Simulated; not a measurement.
**AlH₄+ (quintet): wave-function methods side by side, aug-cc-pVDZ**

How much of the correlation energy of AlH₄+ (quintet) does each wave-function method recover here?

Program: an electronic-structure code, Gaussian basis. Level of theory: aug-cc-pVDZ, core rule «outside noble gas», up to 5 orbitals frozen. These are calculated values, not measurements.

The runs, in order: UHF; CCSD(T) on ROHF; CCSD(T) on UHF; BCCD(T) on ROHF; CISD; CCSDT(Q) on ROHF; CCSDT(Q) on UHF.

9 further runs of the same task are left out: 2 for a known fault of the program, 1 that didn't finish, 6 set aside as unsound or not needed.

## 1. The system

The geometry is a PBE0/def2-TZVP stationary point (not a proven minimum) of the parent state, kept for this charge and spin.

5 atoms, charge 1, spin multiplicity 5.

Atoms are counted from 1 here; the program's logs count them from 0.

Bond lengths: Al1–H2 1.663 Å, Al1–H3 1.663 Å, Al1–H4 1.663 Å, Al1–H5 1.663 Å. Angles: H2–Al1–H3 135.7°, H2–Al1–H4 64.5°, H2–Al1–H5 135.7°, H3–Al1–H4 135.7°, H3–Al1–H5 64.5°, H4–Al1–H5 135.7°.

In the tables R marks a restricted open-shell determinant and U an unrestricted one; energies count from the table's Hartree-Fock row.

## 2. UHF

The input, in.yaml:

```yaml
crystal:
  periodic: [false, false, false]
  atoms:
    - {symbol: Al, position_ang: [0.000000, 0.000000, 0.000000]}
    - {symbol: H, position_ang: [0.621180, 1.410429, 0.625916]}
    - {symbol: H, position_ang: [-0.624953, -1.407416, 0.628935]}
    - {symbol: H, position_ang: [-0.629895, 1.403521, -0.632699]}
    - {symbol: H, position_ang: [0.633669, -1.406534, -0.622152]}
basis:
  gaussian: {orbitals: aug-cc-pVDZ}
total_charge: 1
magnetization: {spin_polarized: true, initial_magnetization: 4}
hamiltonian: {xc: hf}
output: {orbitals: {seedname: orbitals}}
```

Run with:

```console
$ dft run in.yaml --threads 1 --pin off --events-out ev --progress --plain --max-ram 4160MiB --backend cpu
```

Log:

```text
Functional definition: HF
  name "HF"
  cite "Fock, Z. Phys. 61, 126 (1930) doi:10.1007/BF01340294"
  parent pbe
  exchange = exact_x
  correlation = 0
697 factors; their error is unknown
mean field evaluation 1: about -6625.4480 eV, gradient 7.3e0 eV
mean field evaluation 2: about -6626.1283 eV, gradient 2.9e0 eV
mean field evaluation 4: about -6626.2979 eV, gradient 1.5e-1 eV
mean field evaluation 8: about -6626.5486 eV, gradient 6.9e-5 eV
mean field evaluation 16: about -6626.5741 eV, gradient 3.3e-1 eV
mean field evaluation 32: about -6626.5486 eV, gradient 4.7e-6 eV
mean field evaluation 64: about -6623.2179 eV, gradient 1.1e1 eV
mean field evaluation 96: about -6625.7014 eV, gradient 2.5e0 eV
mean field evaluation 128: about -6626.5852 eV, gradient 5.4e-1 eV
mean field evaluation 160: about -6626.1024 eV, gradient 2.8e-1 eV
mean field evaluation 192: about -6626.6206 eV, gradient 2.5e-5 eV
mean field -6626.62060008 eV, -243.5238153682 hartree, gradient 1.4e-5 eV, S^2 6.050575; 6 other end points of the search recorded, 0 dependent functions left out
reference -6626.62060008 eV, -243.5238153682 hartree; 10, 6 occupied and 53, 57 virtual orbitals, 697 factors
Total energy: -6626.62060008 eV, -243.5238153682 hartree
```

It took 1.5 s on 1 thread of AMD EPYC 7R13, shared host.

From the report: ⟨S²⟩ of the determinant 6.051 (pure quintet: 6.00).

## 3. CCSD(T) on ROHF

Changes to in.yaml since step 2:

```diff
@@ -11,4 +11,4 @@
 total_charge: 1
-magnetization: {spin_polarized: true, initial_magnetization: 4}
-hamiltonian: {xc: hf}
-output: {orbitals: {seedname: orbitals}}
+magnetization: {spin_polarized: false, initial_magnetization: 4}
+correlation: {method: ccsd_t, electrons: outside_noble_gas}
+output: {forces: true}
```

The command is unchanged.

Log:

```text
Functional definition: HF
  name "HF"
  cite "Fock, Z. Phys. 61, 126 (1930) doi:10.1007/BF01340294"
  parent pbe
  exchange = exact_x
  correlation = 0
605 factors; integrals over basis functions are off by at most 1.6e-3 eV
mean field evaluation 1: about -6625.4002 eV, gradient 7.9e0 eV
mean field evaluation 2: about -6625.4015 eV, gradient 7.9e0 eV
mean field evaluation 4: about -6626.3504 eV, gradient 8.9e-1 eV
mean field evaluation 8: about -6626.3709 eV, gradient 2.7e-4 eV
mean field evaluation 16: about -6626.3694 eV, gradient 9.9e-2 eV
mean field evaluation 32: about -6626.3484 eV, gradient 3.0e-1 eV
mean field evaluation 64: about -6625.2168 eV, gradient 7.0e0 eV
mean field evaluation 96: about -6625.3278 eV, gradient 3.7e0 eV
mean field evaluation 128: about -6622.6749 eV, gradient 4.1e0 eV
mean field evaluation 160: about -6625.7378 eV, gradient 3.0e-3 eV
mean field evaluation 192: about -6625.7362 eV, gradient 1.8e-2 eV
mean field evaluation 224: about -6625.3112 eV, gradient 1.1e0 eV
mean field evaluation 256: about -6626.3705 eV, gradient 1.0e-1 eV
mean field evaluation 288: about -6626.3116 eV, gradient 8.9e-1 eV
mean field -6626.37094410 eV, -243.5146406802 hartree, gradient 1.7e-6 eV, S^2 6.000000; 12 other end points of the search recorded, 0 dependent functions left out
mean field evaluation 320: about -6626.6211 eV, gradient 7.9e-5 eV
mean field evaluation 352: about -6626.6211 eV, gradient 1.4e-2 eV
mean field evaluation 384: about -6626.1062 eV, gradient 1.2e-1 eV
mean field evaluation 416: about -6626.6207 eV, gradient 7.3e-2 eV
determinant -6626.37094410 eV, -243.5146406802 hartree, with singles and doubles -6628.80643827 eV, -243.6041434402 hartree
determinant -6626.35352898 eV, -243.5140006864 hartree, with singles and doubles -6628.57398974 eV, -243.5956011140 hartree
determinant -6626.32181336 eV, -243.5128351589 hartree, with singles and doubles -6628.72800946 eV, -243.6012612346 hartree
determinant -6625.73777682 eV, -243.4913722117 hartree, with singles and doubles -6628.02068941 eV, -243.5752677021 hartree
determinant -6623.37968616 eV, -243.4047139784 hartree, with singles and doubles -6626.45136246 eV, -243.5175960004 hartree
determinant -6626.37094410 eV, -243.5146406802 hartree, with singles and doubles -6628.79364615 eV, -243.6036733382 hartree
determinant -6626.35352898 eV, -243.5140006864 hartree, with singles and doubles -6628.72995384 eV, -243.6013326891 hartree
determinant -6626.32181336 eV, -243.5128351589 hartree, with singles and doubles -6628.77386500 eV, -243.6029463944 hartree
5 core orbitals not correlated: weight in the atoms' cores, before any rotation towards them, 1.000 or more for the frozen orbitals, at most 0.000 for the correlated occupied ones
reference -6626.37094410 eV, -243.5146406802 hartree; 5, 1 occupied and 53, 57 virtual orbitals, 605 factors
second order -1.63998676 eV of doubles, -0.13429614 eV of singles
cycle   1  -2.42270051 eV  change    1.5e-6 eV  update   3.2e-6
cycle   2  -2.42269729 eV  change    3.2e-6 eV  update   2.8e-6
cycle   3  -2.42269581 eV  change    1.5e-6 eV  update   1.8e-6
cycle   4  -2.42269552 eV  change    2.9e-7 eV  update   1.3e-6
cycle   5  -2.42269651 eV  change   -9.9e-7 eV  update   6.5e-7
cycle   6  -2.42269688 eV  change   -3.6e-7 eV  update   2.8e-7
perturbative correction -0.07995570 eV, -0.0029383179 hartree
the calculation of the forces begins
Total energy: -6628.87359668 eV, -243.6066114661 hartree
Atom 0 at     0.000000     0.000000     0.000000 Å, force    -0.000000     0.000001    -0.000000 eV/Å
Atom 1 at     0.621180     1.410429     0.625916 Å, force     0.967117     2.436275     0.974660 eV/Å
Atom 2 at    -0.624953    -1.407416     0.628935 Å, force    -0.972997    -2.431581     0.980516 eV/Å
Atom 3 at    -0.629895     1.403521    -0.632699 Å, force    -0.982175     2.425511    -0.986380 eV/Å
Atom 4 at     0.633669    -1.406534    -0.622152 Å, force     0.988055    -2.430206    -0.968796 eV/Å
Dipole moment:     0.000000    -0.000000     0.000000 e Å
```

Run time: 10 s. Hardware: 1 thread of AMD EPYC 7R13, shared host; peak memory 0.32 GiB.

From the report: correlation -2.5027 eV; T1 0.034; largest double amplitude 0.11.

## 4. CCSD(T) on UHF

Changes to in.yaml since step 3:

```diff
@@ -11,3 +11,3 @@
 total_charge: 1
-magnetization: {spin_polarized: false, initial_magnetization: 4}
+magnetization: {spin_polarized: true, initial_magnetization: 4}
 correlation: {method: ccsd_t, electrons: outside_noble_gas}
```

Same command.

Log:

```text
Functional definition: HF
  name "HF"
  cite "Fock, Z. Phys. 61, 126 (1930) doi:10.1007/BF01340294"
  parent pbe
  exchange = exact_x
  correlation = 0
605 factors; integrals over basis functions are off by at most 1.6e-3 eV
mean field evaluation 1: about -6625.6965 eV, gradient 7.3e0 eV
mean field evaluation 2: about -6625.6979 eV, gradient 7.3e0 eV
mean field evaluation 4: about -6626.5349 eV, gradient 7.1e-1 eV
mean field evaluation 8: about -6626.5490 eV, gradient 1.0e-3 eV
mean field evaluation 16: about -6626.5490 eV, gradient 1.1e-5 eV
mean field evaluation 32: about -6626.5337 eV, gradient 7.1e-1 eV
mean field evaluation 64: about -6626.1070 eV, gradient 7.8e-7 eV
mean field evaluation 96: about -6626.5779 eV, gradient 1.1e0 eV
mean field evaluation 128: about -6626.6172 eV, gradient 2.0e-1 eV
mean field evaluation 160: about -6626.6179 eV, gradient 1.1e-1 eV
mean field evaluation 192: about -6623.6753 eV, gradient 7.0e-2 eV
mean field evaluation 224: about -6623.6764 eV, gradient 1.3e-2 eV
mean field evaluation 256: about -6623.6597 eV, gradient 1.4e-1 eV
mean field evaluation 288: about -6622.9984 eV, gradient 4.9e-2 eV
mean field evaluation 320: about -6626.1070 eV, gradient 6.8e-5 eV
mean field evaluation 352: about -6622.9983 eV, gradient 1.5e-2 eV
mean field evaluation 384: about -6626.1070 eV, gradient 9.7e-4 eV
mean field evaluation 416: about -6626.1070 eV, gradient 7.8e-7 eV
mean field -6626.62105288 eV, -243.5238320081 hartree, gradient 2.6e-6 eV, S^2 6.050575; 19 other end points of the search recorded, 0 dependent functions left out
determinant -6626.62105288 eV, -243.5238320081 hartree, with singles and doubles -6628.66327879 eV, -243.5988824260 hartree
determinant -6626.54902208 eV, -243.5211849254 hartree, with singles and doubles -6628.79360237 eV, -243.6036717294 hartree
determinant -6626.10704438 eV, -243.5049425443 hartree, with singles and doubles -6628.04872672 eV, -243.5762980544 hartree
determinant -6623.67645554 eV, -243.4156200520 hartree, with singles and doubles -6626.42136399 eV, -243.5164935768 hartree
determinant -6623.66034092 eV, -243.4150278506 hartree, with singles and doubles -6626.45862481 eV, -243.5178628867 hartree
determinant -6626.62105288 eV, -243.5238320081 hartree, with singles and doubles -6628.77237491 eV, -243.6028916347 hartree
determinant -6626.54902208 eV, -243.5211849254 hartree, with singles and doubles -6628.79537949 eV, -243.6037370373 hartree
5 core orbitals not correlated: weight in the atoms' cores, before any rotation towards them, 1.000 or more for the frozen orbitals, at most 0.000 for the correlated occupied ones
reference -6626.54902208 eV, -243.5211849254 hartree; 5, 1 occupied and 53, 57 virtual orbitals, 605 factors
second order -1.57065454 eV of doubles, -0.00000000 eV of singles
cycle   1  -2.24635671 eV  change    6.9e-7 eV  update   6.5e-6
cycle   2  -2.24635356 eV  change    3.2e-6 eV  update   5.9e-6
cycle   3  -2.24635303 eV  change    5.3e-7 eV  update   3.4e-6
cycle   4  -2.24635352 eV  change   -4.9e-7 eV  update   1.8e-6
cycle   5  -2.24635421 eV  change   -6.9e-7 eV  update   7.3e-7
perturbative correction -0.07841507 eV, -0.0028817008 hartree
the calculation of the forces begins
Total energy: -6628.87379137 eV, -243.6066186207 hartree
Atom 0 at     0.000000     0.000000     0.000000 Å, force    -0.000002    -0.000049    -0.000002 eV/Å
Atom 1 at     0.621180     1.410429     0.625916 Å, force     0.966915     2.436271     0.974456 eV/Å
Atom 2 at    -0.624953    -1.407416     0.628935 Å, force    -0.972777    -2.431556     0.980298 eV/Å
Atom 3 at    -0.629895     1.403521    -0.632699 Å, force    -0.981972     2.425514    -0.986176 eV/Å
Atom 4 at     0.633669    -1.406534    -0.622152 Å, force     0.987836    -2.430181    -0.968577 eV/Å
Dipole moment:     0.000000     0.000004     0.000000 e Å
```

Run time: 9.5 s. Hardware: 1 thread of AMD EPYC 7R13, shared host; peak memory 0.32 GiB.

From the report: ⟨S²⟩ of the determinant 6.014 (pure quintet: 6.00); correlation -2.3248 eV; T1 0.029; largest double amplitude 0.11.

## 5. BCCD(T) on ROHF

Changes to in.yaml since step 4:

```diff
@@ -11,4 +11,3 @@
 total_charge: 1
-magnetization: {spin_polarized: true, initial_magnetization: 4}
-correlation: {method: ccsd_t, electrons: outside_noble_gas}
-output: {forces: true}
+magnetization: {spin_polarized: false, initial_magnetization: 4}
+correlation: {method: bccd_t, electrons: outside_noble_gas}
```

Launched as before.

Log:

```text
Functional definition: HF
  name "HF"
  cite "Fock, Z. Phys. 61, 126 (1930) doi:10.1007/BF01340294"
  parent pbe
  exchange = exact_x
  correlation = 0
605 factors; integrals over basis functions are off by at most 1.6e-3 eV
mean field evaluation 1: about -6625.4002 eV, gradient 7.9e0 eV
mean field evaluation 2: about -6625.4015 eV, gradient 7.9e0 eV
mean field evaluation 4: about -6626.3504 eV, gradient 8.9e-1 eV
mean field evaluation 8: about -6626.3709 eV, gradient 2.7e-4 eV
mean field evaluation 16: about -6626.3694 eV, gradient 9.9e-2 eV
mean field evaluation 32: about -6626.3484 eV, gradient 3.0e-1 eV
mean field evaluation 64: about -6625.2168 eV, gradient 7.0e0 eV
mean field evaluation 96: about -6625.3278 eV, gradient 3.7e0 eV
mean field evaluation 128: about -6622.6749 eV, gradient 4.1e0 eV
mean field evaluation 160: about -6625.7378 eV, gradient 3.0e-3 eV
mean field evaluation 192: about -6625.7362 eV, gradient 1.8e-2 eV
mean field evaluation 224: about -6625.3112 eV, gradient 1.1e0 eV
mean field evaluation 256: about -6626.3705 eV, gradient 1.0e-1 eV
mean field evaluation 288: about -6626.3116 eV, gradient 8.9e-1 eV
mean field -6626.37094410 eV, -243.5146406802 hartree, gradient 1.7e-6 eV, S^2 6.000000; 12 other end points of the search recorded, 0 dependent functions left out
mean field evaluation 320: about -6626.6211 eV, gradient 7.9e-5 eV
mean field evaluation 352: about -6626.6211 eV, gradient 1.4e-2 eV
mean field evaluation 384: about -6626.1062 eV, gradient 1.2e-1 eV
mean field evaluation 416: about -6626.6207 eV, gradient 7.3e-2 eV
determinant -6626.37094410 eV, -243.5146406802 hartree, with singles and doubles -6628.80643827 eV, -243.6041434402 hartree
determinant -6626.35352898 eV, -243.5140006864 hartree, with singles and doubles -6628.57398974 eV, -243.5956011140 hartree
determinant -6626.32181336 eV, -243.5128351589 hartree, with singles and doubles -6628.72800946 eV, -243.6012612346 hartree
determinant -6625.73777682 eV, -243.4913722117 hartree, with singles and doubles -6628.02068941 eV, -243.5752677021 hartree
determinant -6623.37968616 eV, -243.4047139784 hartree, with singles and doubles -6626.45136246 eV, -243.5175960004 hartree
determinant -6626.37094410 eV, -243.5146406802 hartree, with singles and doubles -6628.79364615 eV, -243.6036733382 hartree
determinant -6626.35352898 eV, -243.5140006864 hartree, with singles and doubles -6628.72995384 eV, -243.6013326891 hartree
determinant -6626.32181336 eV, -243.5128351589 hartree, with singles and doubles -6628.77386500 eV, -243.6029463944 hartree
5 core orbitals not correlated: weight in the atoms' cores, before any rotation towards them, 1.000 or more for the frozen orbitals, at most 0.000 for the correlated occupied ones
reference -6626.37094410 eV, -243.5146406802 hartree; 5, 1 occupied and 53, 57 virtual orbitals, 605 factors
second order -1.63998676 eV of doubles, -0.13429614 eV of singles
cycle   1  -2.41855202 eV  change    4.2e-3 eV  update   5.8e-3
cycle   2  -2.41349205 eV  change    5.1e-3 eV  update   1.8e-3
cycle   3  -2.41119981 eV  change    2.3e-3 eV  update   7.6e-4
cycle   4  -2.41107044 eV  change    1.3e-4 eV  update   2.4e-4
cycle   5  -2.41101648 eV  change    5.4e-5 eV  update   7.4e-5
cycle   6  -2.41097471 eV  change    4.2e-5 eV  update   2.3e-5
cycle   7  -2.41096317 eV  change    1.2e-5 eV  update   8.2e-6
cycle   8  -2.41095729 eV  change    5.9e-6 eV  update   3.8e-6
cycle   9  -2.41095490 eV  change    2.4e-6 eV  update   1.3e-6
perturbative correction -0.08815011 eV, -0.0032394569 hartree
Total energy: -6628.87004911 eV, -243.6064810954 hartree
```

Wall time 8.5 s (1 thread of AMD EPYC 7R13, shared host); peak memory 0.27 GiB.

From the report: correlation -2.4991 eV; largest double amplitude 0.11.

## 6. CISD

Changes to in.yaml since step 5:

```diff
@@ -12,2 +12,2 @@
 magnetization: {spin_polarized: false, initial_magnetization: 4}
-correlation: {method: bccd_t, electrons: outside_noble_gas}
+correlation: {active_space: {ras: {orbitals: [1, 4, 53], electrons: 6, max_holes: 2, max_particles: 2}, fixed_orbitals: true}}
```

Launched as before.

Log:

```text
Functional definition: HF
  name "HF"
  cite "Fock, Z. Phys. 61, 126 (1930) doi:10.1007/BF01340294"
  parent pbe
  exchange = exact_x
  correlation = 0
605 factors; integrals over basis functions are off by at most 1.6e-3 eV
mean field evaluation 1: about -6625.4002 eV, gradient 7.9e0 eV
mean field evaluation 2: about -6625.4015 eV, gradient 7.9e0 eV
mean field evaluation 4: about -6626.3504 eV, gradient 8.9e-1 eV
mean field evaluation 8: about -6626.3709 eV, gradient 2.7e-4 eV
mean field evaluation 16: about -6625.7339 eV, gradient 2.7e-1 eV
mean field evaluation 32: about -6626.3535 eV, gradient 6.2e-6 eV
mean field evaluation 64: about -6625.7340 eV, gradient 2.8e-1 eV
mean field -6626.37094410 eV, -243.5146406802 hartree, gradient 1.7e-6 eV, S^2 6.000000; 10 other end points of the search recorded, 0 dependent functions left out
reference -6626.37094410 eV, -243.5146406802 hartree; 10, 6 occupied and 53, 57 virtual orbitals, 605 factors
state -6628.82292079 eV, -243.6047491617 hartree
Total energy: -6628.82292079 eV, -243.6047491617 hartree
```

Run time: 4.2 s. Hardware: 1 thread of AMD EPYC 7R13, shared host; peak memory 0.25 GiB.

From the report: 21,768 determinants.

## 7. CCSDT(Q) on ROHF

Changes to in.yaml since step 6:

```diff
@@ -12,2 +12,2 @@
 magnetization: {spin_polarized: false, initial_magnetization: 4}
-correlation: {active_space: {ras: {orbitals: [1, 4, 53], electrons: 6, max_holes: 2, max_particles: 2}, fixed_orbitals: true}}
+correlation: {method: ccsdt_q, electrons: outside_noble_gas}
```

Run with:

```console
$ dft run in.yaml --threads 2 --pin off --events-out ev --progress --plain --max-ram 49920MiB --backend cuda --devices 0, --max-vram 37GiB
```

Log:

```text
Functional definition: HF
  name "HF"
  cite "Fock, Z. Phys. 61, 126 (1930) doi:10.1007/BF01340294"
  parent pbe
  exchange = exact_x
  correlation = 0
1079 factors; integrals over basis functions are off by at most 2.2e-7 eV
mean field evaluation 1: about -6625.4002 eV, gradient 7.9e0 eV
mean field evaluation 2: about -6625.4015 eV, gradient 7.9e0 eV
mean field evaluation 4: about -6626.3507 eV, gradient 8.9e-1 eV
mean field evaluation 8: about -6626.3710 eV, gradient 2.7e-4 eV
mean field evaluation 16: about -6626.3694 eV, gradient 9.9e-2 eV
mean field evaluation 32: about -6626.3485 eV, gradient 3.0e-1 eV
mean field evaluation 64: about -6626.3180 eV, gradient 7.6e-1 eV
mean field evaluation 96: about -6625.5869 eV, gradient 1.5e0 eV
mean field evaluation 128: about -6622.7333 eV, gradient 2.6e0 eV
mean field evaluation 160: about -6625.7378 eV, gradient 1.1e-3 eV
mean field evaluation 192: about -6626.1125 eV, gradient 2.9e0 eV
mean field evaluation 224: about -6625.0890 eV, gradient 1.7e0 eV
mean field evaluation 256: about -6626.3709 eV, gradient 2.9e-2 eV
mean field evaluation 288: about -6626.3219 eV, gradient 2.2e-2 eV
mean field -6626.37099111 eV, -243.5146424077 hartree, gradient 1.7e-6 eV, S^2 6.000000; 12 other end points of the search recorded, 0 dependent functions left out
mean field evaluation 320: about -6626.0428 eV, gradient 3.5e0 eV
mean field evaluation 352: about -6625.5213 eV, gradient 5.1e0 eV
mean field evaluation 384: about -6626.6171 eV, gradient 2.1e-1 eV
determinant -6626.37099111 eV, -243.5146424077 hartree, with singles and doubles -6628.80648316 eV, -243.6041450899 hartree
determinant -6626.35357729 eV, -243.5140024615 hartree, with singles and doubles -6628.57402800 eV, -243.5956025203 hartree
determinant -6626.32186032 eV, -243.5128368846 hartree, with singles and doubles -6628.72805451 eV, -243.6012628899 hartree
determinant -6625.73782697 eV, -243.4913740547 hartree, with singles and doubles -6628.02073536 eV, -243.5752693908 hartree
determinant -6623.37973198 eV, -243.4047156624 hartree, with singles and doubles -6626.45140560 eV, -243.5175975858 hartree
determinant -6626.37099111 eV, -243.5146424077 hartree, with singles and doubles -6628.79368637 eV, -243.6036748164 hartree
determinant -6626.35357729 eV, -243.5140024615 hartree, with singles and doubles -6628.72998954 eV, -243.6013340011 hartree
determinant -6626.32186032 eV, -243.5128368846 hartree, with singles and doubles -6628.77390370 eV, -243.6029478167 hartree
mean field evaluation 416: about -6626.2837 eV, gradient 2.0e0 eV
5 core orbitals not correlated: weight in the atoms' cores, before any rotation towards them, 1.000 or more for the frozen orbitals, at most 0.000 for the correlated occupied ones
reference -6626.37099111 eV, -243.5146424077 hartree; 5, 1 occupied and 53, 57 virtual orbitals, 1079 factors
second order -1.63998425 eV of doubles, -0.13429708 eV of singles
cycle   1  -2.14862153 eV  change   -3.7e-1 eV  update   7.3e-2
cycle   2  -2.45865590 eV  change   -3.1e-1 eV  update   4.2e-2
cycle   3  -2.49803364 eV  change   -3.9e-2 eV  update   1.8e-2
cycle   4  -2.52834219 eV  change   -3.0e-2 eV  update   9.4e-3
cycle   5  -2.53023732 eV  change   -1.9e-3 eV  update   3.4e-3
cycle   6  -2.53013363 eV  change    1.0e-4 eV  update   1.0e-3
cycle   7  -2.53127841 eV  change   -1.1e-3 eV  update   4.3e-4
cycle   8  -2.53121157 eV  change    6.7e-5 eV  update   1.7e-4
cycle   9  -2.53110890 eV  change    1.0e-4 eV  update   6.2e-5
cycle  10  -2.53114601 eV  change   -3.7e-5 eV  update   2.4e-5
cycle  11  -2.53114658 eV  change   -5.7e-7 eV  update   8.7e-6
cycle  12  -2.53114720 eV  change   -6.2e-7 eV  update   3.6e-6
cycle  13  -2.53114475 eV  change    2.4e-6 eV  update   1.4e-6
cycle  14  -2.53114473 eV  change    2.8e-8 eV  update   6.0e-7
perturbative correction -0.00288821 eV, -0.0001061399 hartree
Total energy: -6628.90502405 eV, -243.6077664006 hartree
```

Run time: 10 s. Hardware: 1 × H100 (card shared with other runs) with 2 threads of AMD EPYC 7R13, shared host; peak host memory 0.88 GiB.

From the report: correlation -2.5340 eV; T1 0.034; largest double amplitude 0.12.

(Part 1 of 2 ends here.)
